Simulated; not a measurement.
# BSiO (doublet): PBE, r2SCAN, PBE0, B3LYP over vertical spin and charge gaps and displaced geometries, cc-pVDZ

How well do these functionals follow the top wave-function level for BSiO (doublet) over vertical spin and charge gaps and displaced geometries?

Program: an electronic-structure code, Gaussian basis. Level of theory: cc-pVDZ, all electrons in the functionals. These are calculated values, not measurements.

The runs, in order: PBE, r2SCAN, PBE0, B3LYP, at charge 0, doublet; charge 0, quartet; charge 1, singlet; charge 1, triplet; displaced geometry v1; displaced geometry v2.

29 further runs of the same task are left out: 6 for a known fault of the program, 8 that didn't finish, 15 set aside as unsound or not needed.

## 1. The geometry

The geometry is a PBE0/def2-TZVP stationary point (not a proven minimum).

3 atoms, charge 0, spin multiplicity 2.

Atoms are counted from 1 here; the program's logs count them from 0.

Bond lengths: B1–O2 1.292 Å, O2–Si3 1.680 Å. Angles: B1–O2–Si3 180.0°.

No dispersion term is added. B3LYP takes the VWN-RPA correlation.

The geometry shown and the zero of energy belong to the point charge 0, doublet. The yardstick, UCCSDT(Q), and other wave-function levels (R restricted, U unrestricted, valence and pair active spaces) come from earlier runs.

## 2. PBE, charge 0, doublet

in.yaml reads:

```yaml
crystal:
  periodic: [false, false, false]
  atoms:
    - {symbol: B, position_ang: [0.000000, 0.000000, -1.421400]}
    - {symbol: O, position_ang: [0.000000, 0.000000, -0.129200]}
    - {symbol: Si, position_ang: [0.000000, 0.000000, 1.550600]}
basis:
  gaussian: {orbitals: cc-pVDZ}
magnetization: {spin_polarized: true, initial_magnetization: 1}
hamiltonian: {xc: {name: PBE}}
output: {orbitals: {seedname: orbitals}}
```

Command:

```console
$ dft run in.yaml --threads 1 --pin off --events-out ev --progress --plain --max-ram 2393MiB
```

What it wrote:

```text
Functional definition: PBE
  name "PBE"
  cite "Perdew, Burke & Ernzerhof, Phys. Rev. Lett. 77, 3865 (1996) doi:10.1103/PhysRevLett.77.3865"
  parent pbe
  parameter kappa = 0.804
  parameter beta = 0.06672455060314922
  exchange = pbe_x(kappa = kappa, mu = beta*pi^2/3)
  correlation = pbe_c(beta = beta)
527 factors; their error is unknown
mean field evaluation 1: about -10586.2409 eV, gradient 3.5e1 eV
mean field evaluation 2: about -10525.8866 eV, gradient 1.0e2 eV
mean field evaluation 4: about -10583.1845 eV, gradient 2.4e1 eV
mean field evaluation 8: about -10591.3293 eV, gradient 3.0e-1 eV
mean field evaluation 16: about -10591.3024 eV, gradient 4.3e-5 eV
mean field evaluation 32: about -10588.9594 eV, gradient 7.6e-3 eV
mean field evaluation 64: about -10588.6814 eV, gradient 6.4e-1 eV
mean field -10591.30235293 eV, -389.2231824276 hartree, gradient 4.2e-5 eV, S^2 0.754393; 8 other end points of the search recorded, 0 dependent functions left out
reference -10591.30238134 eV, -389.2231834715 hartree; 14, 13 occupied and 32, 33 virtual orbitals, 527 factors
Total energy: -10591.30238134 eV, -389.2231834715 hartree
```

Wall time 4.5 s (1 thread of Arm Neoverse V2, shared host).

From the report: ⟨S²⟩ of the determinant 0.754 (pure doublet: 0.75).

## 3. PBE, charge 0, quartet

Changes to in.yaml since step 2:

```diff
@@ -8,3 +8,3 @@
   gaussian: {orbitals: cc-pVDZ}
-magnetization: {spin_polarized: true, initial_magnetization: 1}
+magnetization: {spin_polarized: true, initial_magnetization: 3}
 hamiltonian: {xc: {name: PBE}}
```

Same command.

What it wrote:

```text
Functional definition: PBE
  name "PBE"
  cite "Perdew, Burke & Ernzerhof, Phys. Rev. Lett. 77, 3865 (1996) doi:10.1103/PhysRevLett.77.3865"
  parent pbe
  parameter kappa = 0.804
  parameter beta = 0.06672455060314922
  exchange = pbe_x(kappa = kappa, mu = beta*pi^2/3)
  correlation = pbe_c(beta = beta)
527 factors; their error is unknown
mean field evaluation 1: about -10585.3348 eV, gradient 3.4e1 eV
mean field evaluation 2: about -10535.6520 eV, gradient 1.1e2 eV
mean field evaluation 4: about -10566.8032 eV, gradient 4.7e1 eV
mean field evaluation 8: about -10589.6906 eV, gradient 3.6e-1 eV
mean field evaluation 16: about -10589.6675 eV, gradient 3.6e-4 eV
mean field evaluation 32: about -10587.8492 eV, gradient 2.8e-2 eV
mean field -10589.66749021 eV, -389.1631023309 hartree, gradient 1.2e-5 eV, S^2 3.770572; 4 other end points of the search recorded, 0 dependent functions left out
reference -10589.66752094 eV, -389.1631034600 hartree; 15, 12 occupied and 31, 34 virtual orbitals, 527 factors
Total energy: -10589.66752094 eV, -389.1631034600 hartree
```

Wall time 2.1 s (1 thread of Arm Neoverse V2, shared host).

From the report: ⟨S²⟩ of the determinant 3.771 (pure quartet: 3.75).

From charge 0, doublet: +1.635 eV.

## 4. PBE, charge 1, singlet

Changes to in.yaml since step 3:

```diff
@@ -8,3 +8,4 @@
   gaussian: {orbitals: cc-pVDZ}
-magnetization: {spin_polarized: true, initial_magnetization: 3}
+total_charge: 1
+magnetization: {spin_polarized: true, initial_magnetization: 0}
 hamiltonian: {xc: {name: PBE}}
```

Same command.

What it wrote, cut to the lines that bear on the results:

```text
Functional definition: PBE
  name "PBE"
  cite "Perdew, Burke & Ernzerhof, Phys. Rev. Lett. 77, 3865 (1996) doi:10.1103/PhysRevLett.77.3865"
  parent pbe
[...]
527 factors; their error is unknown
[...]
mean field -10583.47852797 eV, -388.9356621634 hartree, gradient 3.1e-6 eV, S^2 0.291334; 24 other end points of the search recorded, 0 dependent functions left out
reference -10583.47855839 eV, -388.9356632814 hartree; 13, 13 occupied and 33, 33 virtual orbitals, 527 factors
Total energy: -10583.47855839 eV, -388.9356632814 hartree
```

It took 9 s on 1 thread of Arm Neoverse V2, shared host.

From the report: ⟨S²⟩ of the determinant 0.291 (pure singlet: 0.00).

From charge 0, doublet: +7.824 eV.

## 5. PBE, charge 1, triplet

Changes to in.yaml since step 4:

```diff
@@ -9,3 +9,3 @@
 total_charge: 1
-magnetization: {spin_polarized: true, initial_magnetization: 0}
+magnetization: {spin_polarized: true, initial_magnetization: 2}
 hamiltonian: {xc: {name: PBE}}
```

The command is unchanged.

What it wrote:

```text
Functional definition: PBE
  name "PBE"
  cite "Perdew, Burke & Ernzerhof, Phys. Rev. Lett. 77, 3865 (1996) doi:10.1103/PhysRevLett.77.3865"
  parent pbe
  parameter kappa = 0.804
  parameter beta = 0.06672455060314922
  exchange = pbe_x(kappa = kappa, mu = beta*pi^2/3)
  correlation = pbe_c(beta = beta)
527 factors; their error is unknown
mean field evaluation 1: about -10561.5497 eV, gradient 7.3e1 eV
mean field evaluation 2: about -10387.2126 eV, gradient 1.5e2 eV
mean field evaluation 4: about -10555.5864 eV, gradient 4.3e1 eV
mean field evaluation 8: about -10582.6558 eV, gradient 1.3e-1 eV
mean field evaluation 16: about -10582.6301 eV, gradient 8.3e-5 eV
mean field evaluation 32: about -10582.6178 eV, gradient 8.4e-1 eV
mean field -10582.63013049 eV, -388.9044841311 hartree, gradient 1.1e-5 eV, S^2 2.012873; 2 other end points of the search recorded, 0 dependent functions left out
reference -10582.63016434 eV, -388.9044853752 hartree; 14, 12 occupied and 32, 34 virtual orbitals, 527 factors
Total energy: -10582.63016434 eV, -388.9044853752 hartree
```

Wall time 1.6 s (1 thread of Arm Neoverse V2, shared host).

From the report: ⟨S²⟩ of the determinant 2.013 (pure triplet: 2.00).

From charge 0, doublet: +8.672 eV.

## 6. PBE, displaced geometry v1

in.yaml reads:

```yaml
crystal:
  periodic: [false, false, false]
  atoms:
    - {symbol: B, position_ang: [-0.015433, -0.009008, -1.399760]}
    - {symbol: O, position_ang: [-0.016266, -0.025151, -0.118713]}
    - {symbol: Si, position_ang: [0.031698, 0.034159, 1.518473]}
basis:
  gaussian: {orbitals: cc-pVDZ}
magnetization: {spin_polarized: true, initial_magnetization: 1}
hamiltonian: {xc: {name: PBE}}
output: {orbitals: {seedname: orbitals}}
```

Same command.

What it wrote, cut to the lines that bear on the results:

```text
Functional definition: PBE
  name "PBE"
  cite "Perdew, Burke & Ernzerhof, Phys. Rev. Lett. 77, 3865 (1996) doi:10.1103/PhysRevLett.77.3865"
  parent pbe
[...]
527 factors; their error is unknown
[...]
mean field -10591.18853684 eV, -389.2189997634 hartree, gradient 3.0e-6 eV, S^2 0.754401; 7 other end points of the search recorded, 0 dependent functions left out
reference -10591.18856507 eV, -389.2190008008 hartree; 14, 13 occupied and 32, 33 virtual orbitals, 527 factors
Total energy: -10591.18856507 eV, -389.2190008008 hartree
```

Run time: 10 s. Hardware: 1 thread of Arm Neoverse V2, shared host.

From the report: ⟨S²⟩ of the determinant 0.754 (pure doublet: 0.75).

From charge 0, doublet: +0.114 eV.

## 7. PBE, displaced geometry v2

in.yaml reads:

```yaml
crystal:
  periodic: [false, false, false]
  atoms:
    - {symbol: B, position_ang: [0.084376, 0.005225, -1.426402]}
    - {symbol: O, position_ang: [-0.080498, 0.013599, -0.122609]}
    - {symbol: Si, position_ang: [-0.003878, -0.018825, 1.549011]}
basis:
  gaussian: {orbitals: cc-pVDZ}
magnetization: {spin_polarized: true, initial_magnetization: 1}
hamiltonian: {xc: {name: PBE}}
output: {orbitals: {seedname: orbitals}}
```

Same command.

What it wrote, cut to the lines that bear on the results:

```text
Functional definition: PBE
  name "PBE"
  cite "Perdew, Burke & Ernzerhof, Phys. Rev. Lett. 77, 3865 (1996) doi:10.1103/PhysRevLett.77.3865"
  parent pbe
[...]
527 factors; their error is unknown
[...]
mean field -10591.30670621 eV, -389.2233424077 hartree, gradient 2.8e-6 eV, S^2 0.754425; 6 other end points of the search recorded, 0 dependent functions left out
reference -10591.30673436 eV, -389.2233434420 hartree; 14, 13 occupied and 32, 33 virtual orbitals, 527 factors
Total energy: -10591.30673436 eV, -389.2233434420 hartree
```

It took 7 s on 1 thread of Arm Neoverse V2, shared host.

From the report: ⟨S²⟩ of the determinant 0.754 (pure doublet: 0.75).

From charge 0, doublet: -0.004 eV.

## 8. r2SCAN, charge 0, doublet

in.yaml reads:

```yaml
crystal:
  periodic: [false, false, false]
  atoms:
    - {symbol: B, position_ang: [0.000000, 0.000000, -1.421400]}
    - {symbol: O, position_ang: [0.000000, 0.000000, -0.129200]}
    - {symbol: Si, position_ang: [0.000000, 0.000000, 1.550600]}
basis:
  gaussian: {orbitals: cc-pVDZ}
magnetization: {spin_polarized: true, initial_magnetization: 1}
hamiltonian: {xc: {name: r2SCAN}}
output: {forces: true}
```

The command is unchanged.

What it wrote, cut to the lines that bear on the results:

```text
Functional definition: r2SCAN
  name "r2SCAN"
  cite "Furness, Kaplan, Ning, Perdew & Sun, J. Phys. Chem. Lett. 11, 8208 (2020) doi:10.1021/acs.jpclett.0c02405"
  cite "Furness, Kaplan, Ning, Perdew & Sun, J. Phys. Chem. Lett. 11, 9248 (2020) doi:10.1021/acs.jpclett.0c03077"
  parent r2scan
[...]
527 factors; their error is unknown
[...]
mean field -10596.25315890 eV, -389.4051211913 hartree, gradient 8.5e-6 eV, S^2 0.758894; 12 other end points of the search recorded, 0 dependent functions left out
[...]
reference -10596.25316833 eV, -389.4051215378 hartree; 14, 13 occupied and 32, 33 virtual orbitals, 527 factors
Total energy: -10596.25316833 eV, -389.4051215378 hartree
Atom 0 at     0.000000     0.000000    -1.421400 Å, force    -0.000000    -0.000000    -1.005683 eV/Å
Atom 1 at     0.000000     0.000000    -0.129200 Å, force     0.000000     0.000000    -0.284468 eV/Å
Atom 2 at     0.000000     0.000000     1.550600 Å, force    -0.000000    -0.000000     1.290151 eV/Å
Dipole moment:    -0.000000    -0.000000     0.692011 e Å
```

It took 11 s on 1 thread of Arm Neoverse V2, shared host.

From the report: ⟨S²⟩ of the determinant 0.759 (pure doublet: 0.75).

## 9. r2SCAN, charge 0, quartet

Changes to in.yaml since step 8:

```diff
@@ -8,4 +8,3 @@
   gaussian: {orbitals: cc-pVDZ}
-magnetization: {spin_polarized: true, initial_magnetization: 1}
+magnetization: {spin_polarized: true, initial_magnetization: 3}
 hamiltonian: {xc: {name: r2SCAN}}
-output: {forces: true}
```

Launched as before.

What it wrote:

```text
Functional definition: r2SCAN
  name "r2SCAN"
  cite "Furness, Kaplan, Ning, Perdew & Sun, J. Phys. Chem. Lett. 11, 8208 (2020) doi:10.1021/acs.jpclett.0c02405"
  cite "Furness, Kaplan, Ning, Perdew & Sun, J. Phys. Chem. Lett. 11, 9248 (2020) doi:10.1021/acs.jpclett.0c03077"
  parent r2scan
  parameter k0 = 0.174
  parameter k1 = 0.065
  parameter a1 = 4.9479
  exchange = r2scan_x(k0 = k0, k1 = k1, a1 = a1)
  correlation = r2scan_c
527 factors; their error is unknown
mean field evaluation 1: about -10590.6822 eV, gradient 3.2e1 eV
mean field evaluation 2: about -10551.6099 eV, gradient 9.5e1 eV
mean field evaluation 4: about -10585.6701 eV, gradient 3.2e1 eV
mean field evaluation 8: about -10594.7685 eV, gradient 1.6e-1 eV
mean field evaluation 16: about -10594.7460 eV, gradient 2.0e-4 eV
mean field evaluation 32: about -10593.0239 eV, gradient 4.8e-2 eV
mean field -10594.74603370 eV, -389.3497353617 hartree, gradient 3.4e-5 eV, S^2 3.791191; 6 other end points of the search recorded, 0 dependent functions left out
reference -10594.74604390 eV, -389.3497357366 hartree; 15, 12 occupied and 31, 34 virtual orbitals, 527 factors
Total energy: -10594.74604390 eV, -389.3497357366 hartree
```

It took 5 s on 1 thread of Arm Neoverse V2, shared host.

From the report: ⟨S²⟩ of the determinant 3.791 (pure quartet: 3.75).

From charge 0, doublet: +1.507 eV.

## 10. r2SCAN, charge 1, singlet

Changes to in.yaml since step 9:

```diff
@@ -8,3 +8,4 @@
   gaussian: {orbitals: cc-pVDZ}
-magnetization: {spin_polarized: true, initial_magnetization: 3}
+total_charge: 1
+magnetization: {spin_polarized: true, initial_magnetization: 0}
 hamiltonian: {xc: {name: r2SCAN}}
```

The command is unchanged.

What it wrote, cut to the lines that bear on the results:

```text
Functional definition: r2SCAN
  name "r2SCAN"
  cite "Furness, Kaplan, Ning, Perdew & Sun, J. Phys. Chem. Lett. 11, 8208 (2020) doi:10.1021/acs.jpclett.0c02405"
  cite "Furness, Kaplan, Ning, Perdew & Sun, J. Phys. Chem. Lett. 11, 9248 (2020) doi:10.1021/acs.jpclett.0c03077"
  parent r2scan
[...]
527 factors; their error is unknown
[...]
mean field -10588.29886294 eV, -389.1128062064 hartree, gradient 4.3e-6 eV, S^2 0.338198; 19 other end points of the search recorded, 0 dependent functions left out
reference -10588.29887338 eV, -389.1128065900 hartree; 13, 13 occupied and 33, 33 virtual orbitals, 527 factors
Total energy: -10588.29887338 eV, -389.1128065900 hartree
```

Run time: 21 s. Hardware: 1 thread of Arm Neoverse V2, shared host.

From the report: ⟨S²⟩ of the determinant 0.338 (pure singlet: 0.00).

From charge 0, doublet: +7.954 eV.

## 11. r2SCAN, charge 1, triplet

Changes to in.yaml since step 10:

```diff
@@ -9,3 +9,4 @@
 total_charge: 1
-magnetization: {spin_polarized: true, initial_magnetization: 0}
+magnetization: {spin_polarized: true, initial_magnetization: 2}
 hamiltonian: {xc: {name: r2SCAN}}
+output: {forces: true}
```

The command is unchanged.

What it wrote, cut to the lines that bear on the results:

```text
Functional definition: r2SCAN
  name "r2SCAN"
  cite "Furness, Kaplan, Ning, Perdew & Sun, J. Phys. Chem. Lett. 11, 8208 (2020) doi:10.1021/acs.jpclett.0c02405"
  cite "Furness, Kaplan, Ning, Perdew & Sun, J. Phys. Chem. Lett. 11, 9248 (2020) doi:10.1021/acs.jpclett.0c03077"
  parent r2scan
[...]
527 factors; their error is unknown
[...]
mean field -10587.65184683 eV, -389.0890288028 hartree, gradient 8.8e-5 eV, S^2 2.023146; 2 other end points of the search recorded, 0 dependent functions left out
[...]
reference -10587.65185804 eV, -389.0890292148 hartree; 14, 12 occupied and 32, 34 virtual orbitals, 527 factors
Total energy: -10587.65185804 eV, -389.0890292148 hartree
Atom 0 at     0.000000     0.000000    -1.421400 Å, force    -0.000000    -0.000000     0.887301 eV/Å
Atom 1 at     0.000000     0.000000    -0.129200 Å, force     0.000000     0.000000    -2.578428 eV/Å
Atom 2 at     0.000000     0.000000     1.550600 Å, force    -0.000000    -0.000000     1.691127 eV/Å
Dipole moment:     0.000000    -0.000000    -0.387348 e Å
```

Run time: 3.9 s. Hardware: 1 thread of Arm Neoverse V2, shared host.

From the report: ⟨S²⟩ of the determinant 2.023 (pure triplet: 2.00).

From charge 0, doublet: +8.601 eV.

## 12. r2SCAN, displaced geometry v1

in.yaml reads:

```yaml
crystal:
  periodic: [false, false, false]
  atoms:
    - {symbol: B, position_ang: [-0.015433, -0.009008, -1.399760]}
    - {symbol: O, position_ang: [-0.016266, -0.025151, -0.118713]}
    - {symbol: Si, position_ang: [0.031698, 0.034159, 1.518473]}
basis:
  gaussian: {orbitals: cc-pVDZ}
magnetization: {spin_polarized: true, initial_magnetization: 1}
hamiltonian: {xc: {name: r2SCAN}}
output: {forces: true}
```

Launched as before.

What it wrote, cut to the lines that bear on the results:

```text
Functional definition: r2SCAN
  name "r2SCAN"
  cite "Furness, Kaplan, Ning, Perdew & Sun, J. Phys. Chem. Lett. 11, 8208 (2020) doi:10.1021/acs.jpclett.0c02405"
  cite "Furness, Kaplan, Ning, Perdew & Sun, J. Phys. Chem. Lett. 11, 9248 (2020) doi:10.1021/acs.jpclett.0c03077"
  parent r2scan
[...]
527 factors; their error is unknown
[...]
mean field -10596.15926509 eV, -389.4016706572 hartree, gradient 1.2e-10 eV, S^2 0.758913; 10 other end points of the search recorded, 0 dependent functions left out
[...]
reference -10596.15927447 eV, -389.4016710021 hartree; 14, 13 occupied and 32, 33 virtual orbitals, 527 factors
Total energy: -10596.15927447 eV, -389.4016710021 hartree
Atom 0 at    -0.015433    -0.009008    -1.399760 Å, force    -0.007490     0.007944    -1.746433 eV/Å
Atom 1 at    -0.016266    -0.025151    -0.118713 Å, force    -0.061383    -0.090449    -0.834810 eV/Å
Atom 2 at     0.031698     0.034159     1.518473 Å, force     0.068872     0.082506     2.581243 eV/Å
Dipole moment:     0.006246     0.002628     0.654784 e Å
```

Wall time 32 s (1 thread of Arm Neoverse V2, shared host).

From the report: ⟨S²⟩ of the determinant 0.759 (pure doublet: 0.75).

From charge 0, doublet: +0.094 eV.

## 13. r2SCAN, displaced geometry v2

in.yaml reads:

```yaml
crystal:
  periodic: [false, false, false]
  atoms:
    - {symbol: B, position_ang: [0.084376, 0.005225, -1.426402]}
    - {symbol: O, position_ang: [-0.080498, 0.013599, -0.122609]}
    - {symbol: Si, position_ang: [-0.003878, -0.018825, 1.549011]}
basis:
  gaussian: {orbitals: cc-pVDZ}
magnetization: {spin_polarized: true, initial_magnetization: 1}
hamiltonian: {xc: {name: r2SCAN}}
output: {forces: true}
```

Launched as before.

What it wrote, cut to the lines that bear on the results:

```text
Functional definition: r2SCAN
  name "r2SCAN"
  cite "Furness, Kaplan, Ning, Perdew & Sun, J. Phys. Chem. Lett. 11, 8208 (2020) doi:10.1021/acs.jpclett.0c02405"
  cite "Furness, Kaplan, Ning, Perdew & Sun, J. Phys. Chem. Lett. 11, 9248 (2020) doi:10.1021/acs.jpclett.0c03077"
  parent r2scan
[...]
527 factors; their error is unknown
[...]
mean field -10596.25132898 eV, -389.4050539429 hartree, gradient 8.7e-10 eV, S^2 0.758867; 10 other end points of the search recorded, 0 dependent functions left out
[...]
reference -10596.25133848 eV, -389.4050542918 hartree; 14, 13 occupied and 32, 33 virtual orbitals, 527 factors
Total energy: -10596.25133848 eV, -389.4050542918 hartree
Atom 0 at     0.084376     0.005225    -1.426402 Å, force    -0.038416     0.005760    -0.000268 eV/Å
Atom 1 at    -0.080498     0.013599    -0.122609 Å, force     0.003795     0.017088    -1.409355 eV/Å
Atom 2 at    -0.003878    -0.018825     1.549011 Å, force     0.034622    -0.022848     1.409623 eV/Å
Dipole moment:    -0.038465    -0.002399     0.651591 e Å
```

Wall time 20 s (1 thread of Arm Neoverse V2, shared host).

From the report: ⟨S²⟩ of the determinant 0.759 (pure doublet: 0.75).

From charge 0, doublet: +0.002 eV.

## 14. PBE0, charge 0, doublet

in.yaml reads:

```yaml
crystal:
  periodic: [false, false, false]
  atoms:
    - {symbol: B, position_ang: [0.000000, 0.000000, -1.421400]}
    - {symbol: O, position_ang: [0.000000, 0.000000, -0.129200]}
    - {symbol: Si, position_ang: [0.000000, 0.000000, 1.550600]}
basis:
  gaussian: {orbitals: cc-pVDZ}
magnetization: {spin_polarized: true, initial_magnetization: 1}
hamiltonian: {xc: {name: PBE0}}
output: {forces: true, orbitals: {seedname: orbitals}}
```

The command is unchanged.

What it wrote, cut to the lines that bear on the results:

```text
Functional definition: PBE0
  name "PBE0"
  cite "Adamo & Barone, J. Chem. Phys. 110, 6158 (1999) doi:10.1063/1.478522"
  cite "Perdew, Burke & Ernzerhof, Phys. Rev. Lett. 77, 3865 (1996) doi:10.1103/PhysRevLett.77.3865"
  parent pbe
[...]
445 factors; integrals over basis functions are off by at most 7.5e-4 eV
[...]
mean field -10592.06246436 eV, -389.2511160073 hartree, gradient 2.3e-5 eV, S^2 0.756301; 1 other end points of the search recorded, 0 dependent functions left out
[...]
reference -10592.06248554 eV, -389.2511167856 hartree; 14, 13 occupied and 32, 33 virtual orbitals, 445 factors
Total energy: -10592.06248554 eV, -389.2511167856 hartree
Atom 0 at     0.000000     0.000000    -1.421400 Å, force    -0.000000    -0.000000    -0.733401 eV/Å
Atom 1 at     0.000000     0.000000    -0.129200 Å, force     0.000000     0.000000    -0.551381 eV/Å
Atom 2 at     0.000000     0.000000     1.550600 Å, force    -0.000000    -0.000000     1.284782 eV/Å
Dipole moment:    -0.000000    -0.000000     0.693916 e Å
```

Run time: 1.6 s. Hardware: 1 thread of Arm Neoverse V2, shared host.

From the report: ⟨S²⟩ of the determinant 0.756 (pure doublet: 0.75).

(Part 1 of 2 ends here.)
